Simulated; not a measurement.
With plane-wave PAW PBE, AuI in the tetragonal phase (P4_2/ncm; Au on 4c, I on 4e) relaxes to a = 4.605 Å, c = 14.746 Å. Au has 2 nearest neighbours from 2.62 Å (linear); I has 2 nearest neighbours from 2.62 Å (bent). Against the elements it lies at -0.072 eV/atom, with no fitted shifts.

The Kohn–Sham gap is 2.09 eV (smallest direct gap 2.11 eV). The valence maximum lies at Γ and the conduction minimum on the Γ–X line, 92 % of the way from Γ (4 equivalent valleys).

Measured, for comparison: ΔH_f (eV/atom) 0.01 [room temperature; 298 K; as given in Amanda Wang, Ryan Kingsbury, Matthew McDermott et al., Scientific Reports (2021), doi:10.1038/s41598-021-94550-5] against -0.07. The calculation is for a static lattice.

The workflow started from a Materials Project entry (that database holds measured and hypothetical structures alike); the Crystallography Open Database files this formula in space group No. 138, but the cells were not matched. Whether it is the stable phase at ambient conditions was not checked. The cell was relaxed with PBE under the symmetry of its start; its stability against distortions is not shown here. The volume lies over 15 % above that of the usual cell of this phase: another minimum, or an error of the functional. A crystal of weakly bound layers computed without a dispersion correction: the cell and the soft elastic constants depend strongly on that. The references are the lowest solids computed at this level, not always the standard phases. Spin–orbit coupling is left out wherever it is not named.

Potentials: the later of the program's two PAW sets.
